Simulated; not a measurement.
# SiClF (triplet): SPW92, PBE, r2SCAN, PBE0, B3LYP, CAM-B3LYP over vertical spin and charge gaps and displaced geometries, cc-pVDZ, part 2 of 3

Gaussian basis; cc-pVDZ, all electrons in the functionals.

### 17 r2SCAN, displaced geometry v2

Contents of in.yaml:

```yaml
crystal:
  periodic: [false, false, false]
  atoms:
    - {symbol: Cl, position_ang: [0.076417, -0.162529, 1.353142]}
    - {symbol: Si, position_ang: [-0.088457, 0.574441, -0.541322]}
    - {symbol: F, position_ang: [-0.011836, -0.545904, -1.724863]}
basis:
  gaussian: {orbitals: cc-pVDZ}
magnetization: {spin_polarized: true, initial_magnetization: 2}
hamiltonian: {xc: {name: r2SCAN}}
output: {forces: true}
```

Run with:

```bash
$ dft run in.yaml --threads 1 --pin off --events-out ev --progress --plain --max-ram 2393MiB
```

The log of the run:

```text
Functional definition: r2SCAN
  name "r2SCAN"
  cite "Furness, Kaplan, Ning, Perdew & Sun, J. Phys. Chem. Lett. 11, 8208 (2020) doi:10.1021/acs.jpclett.0c02405"
  cite "Furness, Kaplan, Ning, Perdew & Sun, J. Phys. Chem. Lett. 11, 9248 (2020) doi:10.1021/acs.jpclett.0c03077"
  parent r2scan
  parameter k0 = 0.174
  parameter k1 = 0.065
  parameter a1 = 4.9479
  exchange = r2scan_x(k0 = k0, k1 = k1, a1 = a1)
  correlation = r2scan_c
508 factors; integrals over basis functions are off by at most 6.9e-4 eV
mean field evaluation 1: about -23112.5574 eV, gradient 2.0e1 eV
mean field evaluation 2: about -23106.1549 eV, gradient 4.8e1 eV
mean field evaluation 4: about -23113.9803 eV, gradient 1.6e0 eV
mean field evaluation 8: about -23113.9947 eV, gradient 1.4e-1 eV
mean field evaluation 16: about -23113.9948 eV, gradient 8.8e-5 eV
mean field -23113.99484896 eV, -849.4236434710 hartree, gradient 8.8e-5 eV, S^2 2.003272; 0 other end points of the search recorded, 0 dependent functions left out
the calculation of the forces begins
reference -23113.99485769 eV, -849.4236437918 hartree; 21, 19 occupied and 29, 31 virtual orbitals, 508 factors
Total energy: -23113.99485769 eV, -849.4236437918 hartree
Atom 0 at     0.076417    -0.162529     1.353142 Å, force     0.054257    -0.209430     0.711247 eV/Å
Atom 1 at    -0.088457     0.574441    -0.541322 Å, force    -0.083928     0.714482    -0.063979 eV/Å
Atom 2 at    -0.011836    -0.545904    -1.724863 Å, force     0.029670    -0.505052    -0.647268 eV/Å
Dipole moment:    -0.028845     0.262053     0.021764 e Å
```

It took 3.6 s on 1 thread of Arm Neoverse V1, shared host.

From the report: ⟨S²⟩ of the determinant 2.003 (pure triplet: 2.00).

From charge 0, triplet: -3.6 kJ/mol.

### 18 PBE0, charge 0, triplet

Contents of in.yaml:

```yaml
crystal:
  periodic: [false, false, false]
  atoms:
    - {symbol: Cl, position_ang: [0.000000, -0.165216, 1.357873]}
    - {symbol: Si, position_ang: [0.000000, 0.563381, -0.548185]}
    - {symbol: F, position_ang: [0.000000, -0.524541, -1.723546]}
basis:
  gaussian: {orbitals: cc-pVDZ}
magnetization: {spin_polarized: true, initial_magnetization: 2}
hamiltonian: {xc: {name: PBE0}}
output: {orbitals: {seedname: orbitals}}
```

Same command.

The log of the run, cut to the lines that bear on the results:

```text
Functional definition: PBE0
  name "PBE0"
  cite "Adamo & Barone, J. Chem. Phys. 110, 6158 (1999) doi:10.1063/1.478522"
  cite "Perdew, Burke & Ernzerhof, Phys. Rev. Lett. 77, 3865 (1996) doi:10.1103/PhysRevLett.77.3865"
  parent pbe
[...]
508 factors; integrals over basis functions are off by at most 6.9e-4 eV
[...]
mean field -23106.50581398 eV, -849.1484265116 hartree, gradient 6.8e-5 eV, S^2 2.002198; 0 other end points of the search recorded, 0 dependent functions left out
reference -23106.50583485 eV, -849.1484272784 hartree; 21, 19 occupied and 29, 31 virtual orbitals, 508 factors
Total energy: -23106.50583485 eV, -849.1484272784 hartree
```

Run time: 1.9 s. Hardware: 1 thread of Arm Neoverse V1, shared host.

From the report: ⟨S²⟩ of the determinant 2.002 (pure triplet: 2.00).

### 19 PBE0, charge 0, singlet

Changes to in.yaml since step 18:

```diff
@@ -8,4 +8,4 @@
   gaussian: {orbitals: cc-pVDZ}
-magnetization: {spin_polarized: true, initial_magnetization: 2}
+magnetization: {spin_polarized: true, initial_magnetization: 0}
 hamiltonian: {xc: {name: PBE0}}
-output: {orbitals: {seedname: orbitals}}
+output: {forces: true, orbitals: {seedname: orbitals}}
```

Launched as before.

The log of the run, cut to the lines that bear on the results:

```text
Functional definition: PBE0
  name "PBE0"
  cite "Adamo & Barone, J. Chem. Phys. 110, 6158 (1999) doi:10.1063/1.478522"
  cite "Perdew, Burke & Ernzerhof, Phys. Rev. Lett. 77, 3865 (1996) doi:10.1103/PhysRevLett.77.3865"
  parent pbe
[...]
508 factors; integrals over basis functions are off by at most 6.9e-4 eV
[...]
reference -23108.80856530 eV, -849.2330510616 hartree; 20, 20 occupied and 30, 30 virtual orbitals, 508 factors
Total energy: -23108.80856530 eV, -849.2330510616 hartree
Atom 0 at     0.000000    -0.165216     1.357873 Å, force     0.000000    -1.128673     1.003111 eV/Å
Atom 1 at     0.000000     0.563381    -0.548185 Å, force    -0.000000     3.008877    -0.277445 eV/Å
Atom 2 at     0.000000    -0.524541    -1.723546 Å, force     0.000000    -1.880204    -0.725665 eV/Å
Dipole moment:    -0.000000     0.061995     0.013274 e Å
```

Wall time 2.4 s (1 thread of Arm Neoverse V1, shared host).

From the report: ⟨S²⟩ of the determinant 0.000 (pure singlet: 0.00).

From charge 0, triplet: -222.2 kJ/mol.

### 20 PBE0, charge 0, quintet

Changes to in.yaml since step 19:

```diff
@@ -8,4 +8,4 @@
   gaussian: {orbitals: cc-pVDZ}
-magnetization: {spin_polarized: true, initial_magnetization: 0}
+magnetization: {spin_polarized: true, initial_magnetization: 4}
 hamiltonian: {xc: {name: PBE0}}
-output: {forces: true, orbitals: {seedname: orbitals}}
+output: {orbitals: {seedname: orbitals}}
```

Launched as before.

The log of the run, cut to the lines that bear on the results:

```text
Functional definition: PBE0
  name "PBE0"
  cite "Adamo & Barone, J. Chem. Phys. 110, 6158 (1999) doi:10.1063/1.478522"
  cite "Perdew, Burke & Ernzerhof, Phys. Rev. Lett. 77, 3865 (1996) doi:10.1103/PhysRevLett.77.3865"
  parent pbe
[...]
508 factors; integrals over basis functions are off by at most 6.9e-4 eV
[...]
mean field -23098.18246109 eV, -848.8425489348 hartree, gradient 9.0e-6 eV, S^2 6.004079; 5 other end points of the search recorded, 0 dependent functions left out
reference -23098.18248333 eV, -848.8425497521 hartree; 22, 18 occupied and 28, 32 virtual orbitals, 508 factors
Total energy: -23098.18248333 eV, -848.8425497521 hartree
```

Run time: 4.4 s. Hardware: 1 thread of Arm Neoverse V1, shared host.

From the report: ⟨S²⟩ of the determinant 6.004 (pure quintet: 6.00).

From charge 0, triplet: +803.1 kJ/mol.

### 21 PBE0, charge 1, doublet

Changes to in.yaml since step 20:

```diff
@@ -8,3 +8,4 @@
   gaussian: {orbitals: cc-pVDZ}
-magnetization: {spin_polarized: true, initial_magnetization: 4}
+total_charge: 1
+magnetization: {spin_polarized: true, initial_magnetization: 1}
 hamiltonian: {xc: {name: PBE0}}
```

Launched as before.

The log of the run, cut to the lines that bear on the results:

```text
Functional definition: PBE0
  name "PBE0"
  cite "Adamo & Barone, J. Chem. Phys. 110, 6158 (1999) doi:10.1063/1.478522"
  cite "Perdew, Burke & Ernzerhof, Phys. Rev. Lett. 77, 3865 (1996) doi:10.1103/PhysRevLett.77.3865"
  parent pbe
[...]
508 factors; integrals over basis functions are off by at most 6.9e-4 eV
[...]
mean field -23098.93118172 eV, -848.8700639102 hartree, gradient 7.8e-5 eV, S^2 0.754711; 0 other end points of the search recorded, 0 dependent functions left out
reference -23098.93120064 eV, -848.8700646055 hartree; 20, 19 occupied and 30, 31 virtual orbitals, 508 factors
Total energy: -23098.93120064 eV, -848.8700646055 hartree
```

Wall time 2 s (1 thread of Arm Neoverse V1, shared host).

From the report: ⟨S²⟩ of the determinant 0.755 (pure doublet: 0.75).

From charge 0, triplet: +730.8 kJ/mol.

### 22 PBE0, charge 1, quartet

Changes to in.yaml since step 21:

```diff
@@ -9,4 +9,4 @@
 total_charge: 1
-magnetization: {spin_polarized: true, initial_magnetization: 1}
+magnetization: {spin_polarized: true, initial_magnetization: 3}
 hamiltonian: {xc: {name: PBE0}}
-output: {orbitals: {seedname: orbitals}}
+output: {forces: true, orbitals: {seedname: orbitals}}
```

The command is unchanged.

The log of the run:

```text
Functional definition: PBE0
  name "PBE0"
  cite "Adamo & Barone, J. Chem. Phys. 110, 6158 (1999) doi:10.1063/1.478522"
  cite "Perdew, Burke & Ernzerhof, Phys. Rev. Lett. 77, 3865 (1996) doi:10.1103/PhysRevLett.77.3865"
  parent pbe
  parameter a = 0.25
  parameter kappa = 0.804
  parameter beta = 0.06672455060314922
  exchange = (1 - a)*pbe_x(kappa = kappa, mu = beta*pi^2/3) + a*exact_x
  correlation = pbe_c(beta = beta)
508 factors; integrals over basis functions are off by at most 6.9e-4 eV
mean field evaluation 1: about -23085.7226 eV, gradient 4.7e1 eV
mean field evaluation 2: about -23002.5870 eV, gradient 1.4e2 eV
mean field evaluation 4: about -23093.4693 eV, gradient 4.9e0 eV
mean field evaluation 8: about -23093.7186 eV, gradient 2.8e-1 eV
mean field evaluation 16: about -23093.7194 eV, gradient 3.4e-4 eV
mean field evaluation 32: about -23093.7811 eV, gradient 7.2e-2 eV
mean field -23093.78118110 eV, -848.6808048783 hartree, gradient 3.4e-6 eV, S^2 3.754231; 2 other end points of the search recorded, 0 dependent functions left out
the calculation of the forces begins
reference -23093.78120242 eV, -848.6808056620 hartree; 21, 18 occupied and 29, 32 virtual orbitals, 508 factors
Total energy: -23093.78120242 eV, -848.6808056620 hartree
Atom 0 at     0.000000    -0.165216     1.357873 Å, force     0.000000    -1.581659     3.624907 eV/Å
Atom 1 at     0.000000     0.563381    -0.548185 Å, force    -0.000000     2.392924    -3.091879 eV/Å
Atom 2 at     0.000000    -0.524541    -1.723546 Å, force    -0.000000    -0.811266    -0.533028 eV/Å
Dipole moment:    -0.000000     0.303349     0.651157 e Å
```

Run time: 7 s. Hardware: 1 thread of Arm Neoverse V1, shared host.

From the report: ⟨S²⟩ of the determinant 3.754 (pure quartet: 3.75).

From charge 0, triplet: +1227.7 kJ/mol.

### 23 PBE0, displaced geometry v1

Contents of in.yaml:

```yaml
crystal:
  periodic: [false, false, false]
  atoms:
    - {symbol: Cl, position_ang: [-0.010565, -0.169659, 1.374044]}
    - {symbol: Si, position_ang: [-0.011398, 0.542795, -0.543167]}
    - {symbol: F, position_ang: [0.036566, -0.485817, -1.761141]}
basis:
  gaussian: {orbitals: cc-pVDZ}
magnetization: {spin_polarized: true, initial_magnetization: 2}
hamiltonian: {xc: {name: PBE0}}
output: {forces: true, orbitals: {seedname: orbitals}}
```

Same command.

The log of the run:

```text
Functional definition: PBE0
  name "PBE0"
  cite "Adamo & Barone, J. Chem. Phys. 110, 6158 (1999) doi:10.1063/1.478522"
  cite "Perdew, Burke & Ernzerhof, Phys. Rev. Lett. 77, 3865 (1996) doi:10.1103/PhysRevLett.77.3865"
  parent pbe
  parameter a = 0.25
  parameter kappa = 0.804
  parameter beta = 0.06672455060314922
  exchange = (1 - a)*pbe_x(kappa = kappa, mu = beta*pi^2/3) + a*exact_x
  correlation = pbe_c(beta = beta)
508 factors; integrals over basis functions are off by at most 7.0e-4 eV
mean field evaluation 1: about -23105.0636 eV, gradient 1.9e1 eV
mean field evaluation 2: about -23102.8902 eV, gradient 3.3e1 eV
mean field evaluation 4: about -23106.3887 eV, gradient 1.0e0 eV
mean field evaluation 8: about -23106.4925 eV, gradient 2.8e-2 eV
mean field evaluation 16: about -23106.4925 eV, gradient 6.7e-5 eV
mean field -23106.49248587 eV, -849.1479367126 hartree, gradient 6.7e-5 eV, S^2 2.002251; 0 other end points of the search recorded, 0 dependent functions left out
the calculation of the forces begins
reference -23106.49250657 eV, -849.1479374734 hartree; 21, 19 occupied and 29, 31 virtual orbitals, 508 factors
Total energy: -23106.49250657 eV, -849.1479374734 hartree
Atom 0 at    -0.010565    -0.169659     1.374044 Å, force     0.002762    -0.270510     0.519456 eV/Å
Atom 1 at    -0.011398     0.542795    -0.543167 Å, force    -0.067539     1.696011     1.024065 eV/Å
Atom 2 at     0.036566    -0.485817    -1.761141 Å, force     0.064777    -1.425501    -1.543521 eV/Å
Dipole moment:    -0.007531     0.223279     0.018859 e Å
```

Run time: 2.3 s. Hardware: 1 thread of Arm Neoverse V1, shared host.

From the report: ⟨S²⟩ of the determinant 2.002 (pure triplet: 2.00).

From charge 0, triplet: +1.3 kJ/mol.

### 24 PBE0, displaced geometry v2

Contents of in.yaml:

```yaml
crystal:
  periodic: [false, false, false]
  atoms:
    - {symbol: Cl, position_ang: [0.076417, -0.162529, 1.353142]}
    - {symbol: Si, position_ang: [-0.088457, 0.574441, -0.541322]}
    - {symbol: F, position_ang: [-0.011836, -0.545904, -1.724863]}
basis:
  gaussian: {orbitals: cc-pVDZ}
magnetization: {spin_polarized: true, initial_magnetization: 2}
hamiltonian: {xc: {name: PBE0}}
output: {forces: true, orbitals: {seedname: orbitals}}
```

The command is unchanged.

The log of the run:

```text
Functional definition: PBE0
  name "PBE0"
  cite "Adamo & Barone, J. Chem. Phys. 110, 6158 (1999) doi:10.1063/1.478522"
  cite "Perdew, Burke & Ernzerhof, Phys. Rev. Lett. 77, 3865 (1996) doi:10.1103/PhysRevLett.77.3865"
  parent pbe
  parameter a = 0.25
  parameter kappa = 0.804
  parameter beta = 0.06672455060314922
  exchange = (1 - a)*pbe_x(kappa = kappa, mu = beta*pi^2/3) + a*exact_x
  correlation = pbe_c(beta = beta)
508 factors; integrals over basis functions are off by at most 6.9e-4 eV
mean field evaluation 1: about -23105.0529 eV, gradient 1.9e1 eV
mean field evaluation 2: about -23102.4005 eV, gradient 3.5e1 eV
mean field evaluation 4: about -23106.4366 eV, gradient 1.1e0 eV
mean field evaluation 8: about -23106.5413 eV, gradient 2.8e-2 eV
mean field evaluation 16: about -23106.5413 eV, gradient 6.3e-5 eV
mean field -23106.54129254 eV, -849.1497303247 hartree, gradient 6.3e-5 eV, S^2 2.002238; 0 other end points of the search recorded, 0 dependent functions left out
the calculation of the forces begins
reference -23106.54131347 eV, -849.1497310937 hartree; 21, 19 occupied and 29, 31 virtual orbitals, 508 factors
Total energy: -23106.54131347 eV, -849.1497310937 hartree
Atom 0 at     0.076417    -0.162529     1.353142 Å, force     0.050126    -0.195361     0.652105 eV/Å
Atom 1 at    -0.088457     0.574441    -0.541322 Å, force    -0.076781     0.646856    -0.076532 eV/Å
Atom 2 at    -0.011836    -0.545904    -1.724863 Å, force     0.026655    -0.451495    -0.575573 eV/Å
Dipole moment:    -0.029264     0.270885     0.035417 e Å
```

It took 2.2 s on 1 thread of Arm Neoverse V1, shared host.

From the report: ⟨S²⟩ of the determinant 2.002 (pure triplet: 2.00).

From charge 0, triplet: -3.4 kJ/mol.

### 25 B3LYP, charge 0, triplet

Contents of in.yaml:

```yaml
crystal:
  periodic: [false, false, false]
  atoms:
    - {symbol: Cl, position_ang: [0.000000, -0.165216, 1.357873]}
    - {symbol: Si, position_ang: [0.000000, 0.563381, -0.548185]}
    - {symbol: F, position_ang: [0.000000, -0.524541, -1.723546]}
basis:
  gaussian: {orbitals: cc-pVDZ}
magnetization: {spin_polarized: true, initial_magnetization: 2}
hamiltonian: {xc: {name: B3LYP}}
```

Launched as before.

The log of the run, cut to the lines that bear on the results:

```text
Functional definition: B3LYP
  name "B3LYP"
  cite "Stephens, Devlin, Chabalowski & Frisch, J. Phys. Chem. 98, 11623 (1994) doi:10.1021/j100096a001"
  cite "Becke, Phys. Rev. A 38, 3098 (1988) doi:10.1103/PhysRevA.38.3098"
  cite "Lee, Yang & Parr, Phys. Rev. B 37, 785 (1988) doi:10.1103/PhysRevB.37.785"
  cite "Vosko, Wilk & Nusair, Can. J. Phys. 58, 1200 (1980) doi:10.1139/p80-159"
[...]
508 factors; integrals over basis functions are off by at most 6.9e-4 eV
[...]
mean field -23117.18304572 eV, -849.5408075409 hartree, gradient 6.2e-5 eV, S^2 2.002024; 0 other end points of the search recorded, 0 dependent functions left out
reference -23117.18322886 eV, -849.5408142709 hartree; 21, 19 occupied and 29, 31 virtual orbitals, 508 factors
Total energy: -23117.18322886 eV, -849.5408142709 hartree
```

It took 1.8 s on 1 thread of Arm Neoverse V1, shared host.

From the report: ⟨S²⟩ of the determinant 2.002 (pure triplet: 2.00).

### 26 B3LYP, charge 0, singlet

Changes to in.yaml since step 25:

```diff
@@ -8,3 +8,3 @@
   gaussian: {orbitals: cc-pVDZ}
-magnetization: {spin_polarized: true, initial_magnetization: 2}
+magnetization: {spin_polarized: true, initial_magnetization: 0}
 hamiltonian: {xc: {name: B3LYP}}
```

Launched as before.

The log of the run, cut to the lines that bear on the results:

```text
Functional definition: B3LYP
  name "B3LYP"
  cite "Stephens, Devlin, Chabalowski & Frisch, J. Phys. Chem. 98, 11623 (1994) doi:10.1021/j100096a001"
  cite "Becke, Phys. Rev. A 38, 3098 (1988) doi:10.1103/PhysRevA.38.3098"
  cite "Lee, Yang & Parr, Phys. Rev. B 37, 785 (1988) doi:10.1103/PhysRevB.37.785"
  cite "Vosko, Wilk & Nusair, Can. J. Phys. 58, 1200 (1980) doi:10.1139/p80-159"
[...]
508 factors; integrals over basis functions are off by at most 6.9e-4 eV
[...]
mean field -23119.69950144 eV, -849.6332855826 hartree, gradient 4.0e-5 eV, S^2 0.000000; 1 other end points of the search recorded, 0 dependent functions left out
reference -23119.69967769 eV, -849.6332920597 hartree; 20, 20 occupied and 30, 30 virtual orbitals, 508 factors
Total energy: -23119.69967769 eV, -849.6332920597 hartree
```

Wall time 1.8 s (1 thread of Arm Neoverse V1, shared host).

From the report: ⟨S²⟩ of the determinant 0.000 (pure singlet: 0.00).

From charge 0, triplet: -242.8 kJ/mol.

### 27 B3LYP, charge 0, quintet

Changes to in.yaml since step 26:

```diff
@@ -8,3 +8,3 @@
   gaussian: {orbitals: cc-pVDZ}
-magnetization: {spin_polarized: true, initial_magnetization: 0}
+magnetization: {spin_polarized: true, initial_magnetization: 4}
 hamiltonian: {xc: {name: B3LYP}}
```

Launched as before.

The log of the run, cut to the lines that bear on the results:

```text
Functional definition: B3LYP
  name "B3LYP"
  cite "Stephens, Devlin, Chabalowski & Frisch, J. Phys. Chem. 98, 11623 (1994) doi:10.1021/j100096a001"
  cite "Becke, Phys. Rev. A 38, 3098 (1988) doi:10.1103/PhysRevA.38.3098"
  cite "Lee, Yang & Parr, Phys. Rev. B 37, 785 (1988) doi:10.1103/PhysRevB.37.785"
  cite "Vosko, Wilk & Nusair, Can. J. Phys. 58, 1200 (1980) doi:10.1139/p80-159"
[...]
508 factors; integrals over basis functions are off by at most 6.9e-4 eV
[...]
mean field -23108.76461889 eV, -849.2314360610 hartree, gradient 6.8e-6 eV, S^2 6.003759; 4 other end points of the search recorded, 0 dependent functions left out
reference -23108.76480479 eV, -849.2314428925 hartree; 22, 18 occupied and 28, 32 virtual orbitals, 508 factors
Total energy: -23108.76480479 eV, -849.2314428925 hartree
```

It took 4.2 s on 1 thread of Arm Neoverse V1, shared host.

From the report: ⟨S²⟩ of the determinant 6.004 (pure quintet: 6.00).

From charge 0, triplet: +812.3 kJ/mol.

### 28 B3LYP, charge 1, doublet

Changes to in.yaml since step 27:

```diff
@@ -8,3 +8,4 @@
   gaussian: {orbitals: cc-pVDZ}
-magnetization: {spin_polarized: true, initial_magnetization: 4}
+total_charge: 1
+magnetization: {spin_polarized: true, initial_magnetization: 1}
 hamiltonian: {xc: {name: B3LYP}}
```

The command is unchanged.

The log of the run, cut to the lines that bear on the results:

```text
Functional definition: B3LYP
  name "B3LYP"
  cite "Stephens, Devlin, Chabalowski & Frisch, J. Phys. Chem. 98, 11623 (1994) doi:10.1021/j100096a001"
  cite "Becke, Phys. Rev. A 38, 3098 (1988) doi:10.1103/PhysRevA.38.3098"
  cite "Lee, Yang & Parr, Phys. Rev. B 37, 785 (1988) doi:10.1103/PhysRevB.37.785"
  cite "Vosko, Wilk & Nusair, Can. J. Phys. 58, 1200 (1980) doi:10.1139/p80-159"
[...]
508 factors; integrals over basis functions are off by at most 6.9e-4 eV
[...]
mean field -23109.77710759 eV, -849.2686443342 hartree, gradient 4.0e-5 eV, S^2 0.753740; 0 other end points of the search recorded, 0 dependent functions left out
reference -23109.77728515 eV, -849.2686508597 hartree; 20, 19 occupied and 30, 31 virtual orbitals, 508 factors
Total energy: -23109.77728515 eV, -849.2686508597 hartree
```

It took 2 s on 1 thread of Arm Neoverse V1, shared host.

From the report: ⟨S²⟩ of the determinant 0.754 (pure doublet: 0.75).

From charge 0, triplet: +714.6 kJ/mol.

### 29 B3LYP, charge 1, quartet

Changes to in.yaml since step 28:

```diff
@@ -9,3 +9,3 @@
 total_charge: 1
-magnetization: {spin_polarized: true, initial_magnetization: 1}
+magnetization: {spin_polarized: true, initial_magnetization: 3}
 hamiltonian: {xc: {name: B3LYP}}
```

Same command.

The log of the run, cut to the lines that bear on the results:

```text
Functional definition: B3LYP
  name "B3LYP"
  cite "Stephens, Devlin, Chabalowski & Frisch, J. Phys. Chem. 98, 11623 (1994) doi:10.1021/j100096a001"
  cite "Becke, Phys. Rev. A 38, 3098 (1988) doi:10.1103/PhysRevA.38.3098"
  cite "Lee, Yang & Parr, Phys. Rev. B 37, 785 (1988) doi:10.1103/PhysRevB.37.785"
  cite "Vosko, Wilk & Nusair, Can. J. Phys. 58, 1200 (1980) doi:10.1139/p80-159"
[...]
508 factors; integrals over basis functions are off by at most 6.9e-4 eV
[...]
mean field -23104.46865892 eV, -849.0735624440 hartree, gradient 6.0e-6 eV, S^2 3.753613; 4 other end points of the search recorded, 0 dependent functions left out
reference -23104.46884337 eV, -849.0735692224 hartree; 21, 18 occupied and 29, 32 virtual orbitals, 508 factors
Total energy: -23104.46884337 eV, -849.0735692224 hartree
```

Wall time 7 s (1 thread of Arm Neoverse V1, shared host).

From the report: ⟨S²⟩ of the determinant 3.754 (pure quartet: 3.75).

From charge 0, triplet: +1226.8 kJ/mol.

### 30 B3LYP, displaced geometry v1

Contents of in.yaml:

```yaml
crystal:
  periodic: [false, false, false]
  atoms:
    - {symbol: Cl, position_ang: [-0.010565, -0.169659, 1.374044]}
    - {symbol: Si, position_ang: [-0.011398, 0.542795, -0.543167]}
    - {symbol: F, position_ang: [0.036566, -0.485817, -1.761141]}
basis:
  gaussian: {orbitals: cc-pVDZ}
magnetization: {spin_polarized: true, initial_magnetization: 2}
hamiltonian: {xc: {name: B3LYP}}
```

The command is unchanged.

The log of the run, cut to the lines that bear on the results:

```text
Functional definition: B3LYP
  name "B3LYP"
  cite "Stephens, Devlin, Chabalowski & Frisch, J. Phys. Chem. 98, 11623 (1994) doi:10.1021/j100096a001"
  cite "Becke, Phys. Rev. A 38, 3098 (1988) doi:10.1103/PhysRevA.38.3098"
  cite "Lee, Yang & Parr, Phys. Rev. B 37, 785 (1988) doi:10.1103/PhysRevB.37.785"
  cite "Vosko, Wilk & Nusair, Can. J. Phys. 58, 1200 (1980) doi:10.1139/p80-159"
[...]
508 factors; integrals over basis functions are off by at most 7.0e-4 eV
[...]
mean field -23117.17124150 eV, -849.5403737438 hartree, gradient 6.0e-5 eV, S^2 2.002054; 0 other end points of the search recorded, 0 dependent functions left out
reference -23117.17142357 eV, -849.5403804346 hartree; 21, 19 occupied and 29, 31 virtual orbitals, 508 factors
Total energy: -23117.17142357 eV, -849.5403804346 hartree
```

It took 2 s on 1 thread of Arm Neoverse V1, shared host.

From the report: ⟨S²⟩ of the determinant 2.002 (pure triplet: 2.00).

From charge 0, triplet: +1.1 kJ/mol.

(Continued in part 3 of 3.)
